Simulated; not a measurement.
# SiPHO (singlet): one geometry, many settings

What do other methods and options give for SiPHO (singlet) at this geometry, and how long do they take?

Computed with an electronic-structure code, Gaussian basis. Level: the settings change from run to run.

12 further runs of the same task are left out: 5 that didn't finish, 7 set aside as unsound or not needed.

**1. What is computed**

The geometry is a PBE0/def2-TZVP stationary point (not a proven minimum).

4 atoms, charge 0, spin multiplicity 1.

Atoms are counted from 1 here; the program's logs count them from 0.

Bond lengths: O1–Si2 1.509 Å, Si2–P3 2.055 Å, P3–H4 1.440 Å. Angles: O1–Si2–P3 179.0°, Si2–P3–H4 79.0°.

**2. MP2 on RHF/cc-pVDZ**

Contents of in.yaml:

```yaml
crystal:
  periodic: [false, false, false]
  atoms:
    - {symbol: O, position_ang: [0.000000, 0.022826, 2.051961]}
    - {symbol: Si, position_ang: [0.000000, 0.003412, 0.542956]}
    - {symbol: P, position_ang: [0.000000, -0.059190, -1.510661]}
    - {symbol: H, position_ang: [0.000000, 1.361496, -1.278322]}
basis:
  gaussian: {orbitals: cc-pVDZ}
magnetization: {spin_polarized: false}
correlation: {method: mp2, electrons: all}
```

Run with:

```
$ dft run in.yaml --threads 1 --pin off --events-out ev --progress --plain --max-ram 2393MiB
```

Standard output:

```text
Functional definition: HF
  name "HF"
  cite "Fock, Z. Phys. 61, 126 (1930) doi:10.1007/BF01340294"
  parent pbe
  exchange = exact_x
  correlation = 0
551 factors; integrals over basis functions are off by at most 1.2e-3 eV
mean field evaluation 1: about -19181.8445 eV, gradient 4.3e1 eV
mean field evaluation 2: about -19181.8843 eV, gradient 4.3e1 eV
mean field evaluation 4: about -19185.8859 eV, gradient 2.8e0 eV
mean field evaluation 8: about -19185.9417 eV, gradient 3.6e-1 eV
mean field evaluation 16: about -19169.6561 eV, gradient 5.4e1 eV
mean field -19185.94308186 eV, -705.0704035589 hartree, gradient 1.7e-6 eV, S^2 0.000000; 1 other end points of the search recorded, 0 dependent functions left out
reference -19185.94308186 eV, -705.0704035589 hartree; 19, 19 occupied and 36, 36 virtual orbitals, 551 factors
second order -11.26599413 eV of doubles, -0.00000000 eV of singles
Total energy: -19197.20907598 eV, -705.4844212067 hartree
```

It took 3.5 s on 1 thread of Intel Xeon at 2.50GHz, shared host.

**3. HF/6-31G**

in.yaml: that of step 2 with these lines changed.

```diff
@@ -8,4 +8,6 @@
 basis:
-  gaussian: {orbitals: cc-pVDZ}
+  gaussian: {orbitals: 6-31G}
 magnetization: {spin_polarized: false}
-correlation: {method: mp2, electrons: all}
+hamiltonian: {xc: hf}
+scf: {lower_state_search: off}
+output: {forces: true, orbitals: {seedname: orbitals}}
```

The command is unchanged.

Standard output, cut to the lines that bear on the results:

```text
Functional definition: HF
  name "HF"
  cite "Fock, Z. Phys. 61, 126 (1930) doi:10.1007/BF01340294"
  parent pbe
[...]
388 factors; integrals over basis functions are off by at most 2.5e-4 eV
[...]
mean field -19181.17575272 eV, -704.8952074444 hartree, gradient 1.3e-6 eV, S^2 0.000000; 0 other end points of the search recorded, 0 dependent functions left out
[...]
reference -19181.17575272 eV, -704.8952074444 hartree; 19, 19 occupied and 18, 18 virtual orbitals, 388 factors
Total energy: -19181.17575272 eV, -704.8952074444 hartree
Atom 0 at     0.000000     0.022826     2.051961 Å, force     0.000000     0.078114     3.006417 eV/Å
Atom 1 at     0.000000     0.003412     0.542956 Å, force    -0.000000    -0.475131    -0.413196 eV/Å
Atom 2 at     0.000000    -0.059190    -1.510661 Å, force     0.000000    -0.012638    -2.013942 eV/Å
Atom 3 at     0.000000     1.361496    -1.278322 Å, force    -0.000000     0.409654    -0.579280 eV/Å
Dipole moment:    -0.000000     0.102105    -0.371215 e Å
Checks for a lower state left out: stability, starts, cluster_reference, orbital_swaps, neighbouring_geometries, increment
```

Run time: 2 s. Hardware: 1 thread of Intel Xeon at 2.50GHz, shared host.

**4. HF/6-31G**

in.yaml: that of step 3 with these lines changed.

```diff
@@ -11,3 +11,3 @@
 hamiltonian: {xc: hf}
-scf: {lower_state_search: off}
-output: {forces: true, orbitals: {seedname: orbitals}}
+scf: {lower_state_search: light}
+output: {orbitals: {seedname: orbitals}}
```

Same command.

Standard output:

```text
Functional definition: HF
  name "HF"
  cite "Fock, Z. Phys. 61, 126 (1930) doi:10.1007/BF01340294"
  parent pbe
  exchange = exact_x
  correlation = 0
388 factors; integrals over basis functions are off by at most 2.5e-4 eV
mean field evaluation 1: about -19176.7355 eV, gradient 4.3e1 eV
mean field evaluation 2: about -19176.7420 eV, gradient 4.3e1 eV
mean field evaluation 4: about -19181.1300 eV, gradient 2.9e0 eV
mean field evaluation 8: about -19181.1758 eV, gradient 2.2e-3 eV
mean field -19181.17575272 eV, -704.8952074444 hartree, gradient 3.8e-5 eV, S^2 0.000000; 0 other end points of the search recorded, 0 dependent functions left out
reference -19181.17575272 eV, -704.8952074444 hartree; 19, 19 occupied and 18, 18 virtual orbitals, 388 factors
Total energy: -19181.17575272 eV, -704.8952074444 hartree
```

It took 1.1 s on 1 thread of Intel Xeon at 2.50GHz, shared host.

**5. HF/cc-pVDZ**

in.yaml: that of step 4 with these lines changed.

```diff
@@ -8,6 +8,6 @@
 basis:
-  gaussian: {orbitals: 6-31G}
-magnetization: {spin_polarized: false}
+  gaussian: {orbitals: cc-pVDZ}
+magnetization: {spin_polarized: true, initial_magnetization: 0}
 hamiltonian: {xc: hf}
-scf: {lower_state_search: light}
+scf: {lower_state_search: off}
 output: {orbitals: {seedname: orbitals}}
```

The command is unchanged.

Standard output:

```text
Functional definition: HF
  name "HF"
  cite "Fock, Z. Phys. 61, 126 (1930) doi:10.1007/BF01340294"
  parent pbe
  exchange = exact_x
  correlation = 0
these checks for a lower state are left out or cut short: stability, starts, cluster_reference, orbital_swaps, neighbouring_geometries, increment
551 factors; integrals over basis functions are off by at most 1.2e-3 eV
mean field evaluation 1: about -19181.8445 eV, gradient 3.0e1 eV
mean field evaluation 2: about -19181.8843 eV, gradient 3.0e1 eV
mean field evaluation 4: about -19185.8859 eV, gradient 2.0e0 eV
mean field evaluation 8: about -19185.9417 eV, gradient 2.5e-1 eV
mean field evaluation 16: about -19185.9431 eV, gradient 2.2e-6 eV
mean field -19185.94308186 eV, -705.0704035589 hartree, gradient 2.2e-6 eV, S^2 0.000000; 0 other end points of the search recorded, 0 dependent functions left out
reference -19185.94308186 eV, -705.0704035589 hartree; 19, 19 occupied and 36, 36 virtual orbitals, 551 factors
Total energy: -19185.94308186 eV, -705.0704035589 hartree
Checks for a lower state left out: stability, starts, cluster_reference, orbital_swaps, neighbouring_geometries, increment
```

It took 2.3 s on 1 thread of Intel Xeon at 2.50GHz, shared host.

From the report: ⟨S²⟩ of the determinant 0.000 (pure singlet: 0.00).

**6. BCCD/STO-3G**

in.yaml: that of step 5 with these lines changed.

```diff
@@ -8,6 +8,6 @@
 basis:
-  gaussian: {orbitals: cc-pVDZ}
+  gaussian: {orbitals: STO-3G, fitting: {mean_field: def2-universal-jkfit}}
 magnetization: {spin_polarized: true, initial_magnetization: 0}
-hamiltonian: {xc: hf}
-scf: {lower_state_search: off}
-output: {orbitals: {seedname: orbitals}}
+hamiltonian: {xc: {name: PBE}}
+correlation: {method: bccd, electrons: valence}
+output: {forces: true}
```

The command is unchanged.

Standard output, cut to the lines that bear on the results:

```text
Functional definition: PBE
  name "PBE"
  cite "Perdew, Burke & Ernzerhof, Phys. Rev. Lett. 77, 3865 (1996) doi:10.1103/PhysRevLett.77.3865"
  parent pbe
[...]
351 factors; integrals over basis functions are off by at most 8.1e-3 eV
[...]
mean field -18991.20204106 eV, -697.9138023097 hartree, gradient 3.6e-6 eV, S^2 0.000000; 2 other end points of the search recorded, 0 dependent functions left out
11 core orbitals not correlated: weight in the atoms' cores, before any rotation towards them, 0.999 or more for the frozen orbitals, at most 0.000 for the correlated occupied ones
reference -18959.90055504 eV, -696.7634939157 hartree; 8, 8 occupied and 5, 5 virtual orbitals, 351 factors
second order -6.07270997 eV of doubles, -0.79205006 eV of singles
cycle   1  -3.86264031 eV  change     2.8e0 eV  update   3.2e-1
[...]
cycle  15  -5.60971883 eV  change   -2.8e-6 eV  update   1.1e-6
WARN: the results are in doubt because among natural orbitals full CI differs from the method by -0.188 eV
[...]
Total energy: -18965.51027388 eV, -696.9696472804 hartree
Atom 0 at     0.000000     0.022826     2.051961 Å, force    -0.000000     0.010806     2.336602 eV/Å
Atom 1 at     0.000000     0.003412     0.542956 Å, force    -0.000000    -0.503406    -1.838494 eV/Å
Atom 2 at     0.000000    -0.059190    -1.510661 Å, force    -0.000000     0.626492     0.278249 eV/Å
Atom 3 at     0.000000     1.361496    -1.278322 Å, force    -0.000000    -0.133891    -0.776357 eV/Å
Dipole moment:    -0.000000     0.018017     0.012233 e Å
In doubt: among natural orbitals full CI differs from the method by -0.188 eV
```

Wall time 8.5 s (1 thread of Intel Xeon at 2.50GHz, shared host).

From the report: ⟨S²⟩ of the determinant 0.000 (pure singlet: 0.00); correlation -5.6097 eV; largest double amplitude 0.10. The program marks this result as in doubt; its last lines say why.

**7. BCCD(T) on RHF/6-31G***

Contents of in.yaml:

```yaml
crystal:
  periodic: [false, false, false]
  atoms:
    - {symbol: O, position_ang: [0.000000, 0.022826, 2.051961]}
    - {symbol: Si, position_ang: [0.000000, 0.003412, 0.542956]}
    - {symbol: P, position_ang: [0.000000, -0.059190, -1.510661]}
    - {symbol: H, position_ang: [0.000000, 1.361496, -1.278322]}
basis:
  gaussian: {orbitals: "6-31G*"}
magnetization: {spin_polarized: false}
correlation: {method: bccd_t, electrons: outside_noble_gas}
scf: {omitted_lower_state_checks: [cluster_reference]}
```

Same command.

Standard output, cut to the lines that bear on the results:

```text
Functional definition: HF
  name "HF"
  cite "Fock, Z. Phys. 61, 126 (1930) doi:10.1007/BF01340294"
  parent pbe
[...]
489 factors; integrals over basis functions are off by at most 1.2e-3 eV
[...]
mean field -19184.79835847 eV, -705.0283357505 hartree, gradient 2.9e-6 eV, S^2 0.000000; 1 other end points of the search recorded, 0 dependent functions left out
11 core orbitals not correlated: weight in the atoms' cores, before any rotation towards them, 1.000 or more for the frozen orbitals, at most 0.000 for the correlated occupied ones
reference -19184.79835847 eV, -705.0283357505 hartree; 8, 8 occupied and 36, 36 virtual orbitals, 489 factors
second order -10.22438661 eV of doubles, -0.00000000 eV of singles
cycle   1  -10.03778425 eV  change    1.9e-1 eV  update   1.5e-1
[...]
cycle  11  -10.59886942 eV  change    1.2e-5 eV  update   1.2e-5
perturbative correction -0.54488161 eV, -0.0200240298 hartree
Total energy: -19195.94210950 eV, -705.4378610473 hartree
Checks for a lower state left out: cluster_reference
```

It took 6 s on 1 thread of Intel Xeon at 2.50GHz, shared host.

From the report: correlation -11.1438 eV; largest double amplitude 0.07.

**8. MP2 on RHF/6-31G**

in.yaml: that of step 7 with these lines changed.

```diff
@@ -8,5 +8,4 @@
 basis:
-  gaussian: {orbitals: "6-31G*"}
+  gaussian: {orbitals: 6-31G}
 magnetization: {spin_polarized: false}
-correlation: {method: bccd_t, electrons: outside_noble_gas}
-scf: {omitted_lower_state_checks: [cluster_reference]}
+correlation: {method: mp2, electrons: outside_noble_gas}
```

Same command.

Standard output:

```text
Functional definition: HF
  name "HF"
  cite "Fock, Z. Phys. 61, 126 (1930) doi:10.1007/BF01340294"
  parent pbe
  exchange = exact_x
  correlation = 0
388 factors; integrals over basis functions are off by at most 2.5e-4 eV
mean field evaluation 1: about -19176.7355 eV, gradient 4.3e1 eV
mean field evaluation 2: about -19176.7420 eV, gradient 4.3e1 eV
mean field evaluation 4: about -19181.1300 eV, gradient 2.9e0 eV
mean field evaluation 8: about -19181.1758 eV, gradient 2.2e-3 eV
mean field evaluation 16: about -19173.3107 eV, gradient 3.2e-1 eV
mean field -19181.17575272 eV, -704.8952074444 hartree, gradient 1.3e-6 eV, S^2 0.000000; 1 other end points of the search recorded, 0 dependent functions left out
11 core orbitals not correlated: weight in the atoms' cores, before any rotation towards them, 1.000 or more for the frozen orbitals, at most 0.000 for the correlated occupied ones
reference -19181.17575272 eV, -704.8952074444 hartree; 8, 8 occupied and 18, 18 virtual orbitals, 388 factors
second order -7.10012834 eV of doubles, -0.00000000 eV of singles
Total energy: -19188.27588106 eV, -705.1561323484 hartree
```

It took 2 s on 1 thread of Intel Xeon at 2.50GHz, shared host.

**9. CCSD(T) on RHF/6-31G***

in.yaml: that of step 8 with these lines changed.

```diff
@@ -8,4 +8,4 @@
 basis:
-  gaussian: {orbitals: 6-31G}
+  gaussian: {orbitals: "6-31G*"}
 magnetization: {spin_polarized: false}
-correlation: {method: mp2, electrons: outside_noble_gas}
+correlation: {method: ccsd_t, electrons: outside_noble_gas, diis_vectors: 1}
```

Same command.

Standard output, cut to the lines that bear on the results:

```text
Functional definition: HF
  name "HF"
  cite "Fock, Z. Phys. 61, 126 (1930) doi:10.1007/BF01340294"
  parent pbe
[...]
489 factors; integrals over basis functions are off by at most 1.2e-3 eV
[...]
mean field -19184.79835847 eV, -705.0283357505 hartree, gradient 2.9e-6 eV, S^2 0.000000; 1 other end points of the search recorded, 0 dependent functions left out
11 core orbitals not correlated: weight in the atoms' cores, before any rotation towards them, 1.000 or more for the frozen orbitals, at most 0.000 for the correlated occupied ones
reference -19184.79835847 eV, -705.0283357505 hartree; 8, 8 occupied and 36, 36 virtual orbitals, 489 factors
second order -10.22438661 eV of doubles, -0.00000000 eV of singles
cycle   1  -10.09508925 eV  change    1.3e-1 eV  update   1.5e-1
[...]
cycle  15  -10.66251470 eV  change    1.1e-5 eV  update   9.8e-6
perturbative correction -0.46940711 eV, -0.0172503930 hartree
Total energy: -19195.93028028 eV, -705.4374263315 hartree
```

It took 6 s on 1 thread of Intel Xeon at 2.50GHz, shared host.

From the report: correlation -11.1319 eV; T1 0.026; largest double amplitude 0.07.

**10. BCCD on UHF/cc-pVDZ**

in.yaml: that of step 9 with these lines changed.

```diff
@@ -8,4 +8,4 @@
 basis:
-  gaussian: {orbitals: "6-31G*"}
-magnetization: {spin_polarized: false}
-correlation: {method: ccsd_t, electrons: outside_noble_gas, diis_vectors: 1}
+  gaussian: {orbitals: cc-pVDZ}
+magnetization: {spin_polarized: true, initial_magnetization: 0}
+correlation: {method: bccd, electrons: outside_noble_gas}
```

Launched as before.

Standard output, cut to the lines that bear on the results:

```text
Functional definition: HF
  name "HF"
  cite "Fock, Z. Phys. 61, 126 (1930) doi:10.1007/BF01340294"
  parent pbe
[...]
551 factors; integrals over basis functions are off by at most 1.2e-3 eV
[...]
mean field -19185.94308186 eV, -705.0704035589 hartree, gradient 2.2e-6 eV, S^2 0.000000; 4 other end points of the search recorded, 0 dependent functions left out
determinant -19185.94308186 eV, -705.0704035589 hartree, with singles and doubles -19197.19826523 eV, -705.4840239187 hartree
determinant -19183.31786690 eV, -704.9739286888 hartree, with singles and doubles -19193.98569164 eV, -705.3659640168 hartree
determinant -19182.58856851 eV, -704.9471274671 hartree, with singles and doubles -19193.32388242 eV, -705.3416429769 hartree
11 core orbitals not correlated: weight in the atoms' cores, before any rotation towards them, 1.000 or more for the frozen orbitals, at most 0.000 for the correlated occupied ones
reference -19185.94308186 eV, -705.0704035589 hartree; 8, 8 occupied and 36, 36 virtual orbitals, 551 factors
second order -10.82114497 eV of doubles, -0.00000000 eV of singles
cycle   1  -11.17103961 eV  change    8.4e-2 eV  update   2.7e-2
[...]
cycle   9  -11.19245588 eV  change    6.7e-7 eV  update   1.0e-5
Total energy: -19197.13553774 eV, -705.4817187261 hartree
```

Wall time 33 s (1 thread of Intel Xeon at 2.50GHz, shared host).

From the report: ⟨S²⟩ of the determinant 0.000 (pure singlet: 0.00); correlation -11.1925 eV; largest double amplitude 0.07.

**11. All runs side by side**

 † marks a result that the program doubts.

```
                          level         correlated  functions  energy (eV)   time
             MP2 on RHF/cc-pVDZ                all         55  -19197.2091  3.5 s
                       HF/6-31G                            37  -19181.1758    2 s
                       HF/6-31G                            37  -19181.1758  1.1 s
                     HF/cc-pVDZ                            55  -19185.9431  2.3 s
BCCD/STO-3G (on PBE orbitals) †            valence         24  -18965.5103  8.5 s
          BCCD(T) on RHF/6-31G*  outside noble gas         55  -19195.9421    6 s
               MP2 on RHF/6-31G  outside noble gas         37  -19188.2759    2 s
          CCSD(T) on RHF/6-31G*  outside noble gas         55  -19195.9303    6 s
            BCCD on UHF/cc-pVDZ  outside noble gas         55  -19197.1355   33 s
```

**12. Outcome**

| quantity | value |
| --- | --- |
| runs | 9 |
| quickest | HF/6-31G, 1.1 s |
| slowest | BCCD on UHF/cc-pVDZ, 33 s |

In words: Total energies in different bases, with other cores or another treatment of relativity can't be set against each other. BCCD on UHF/cc-pVDZ took 30 times as long as HF/6-31G; the jobs differ in more than the method.
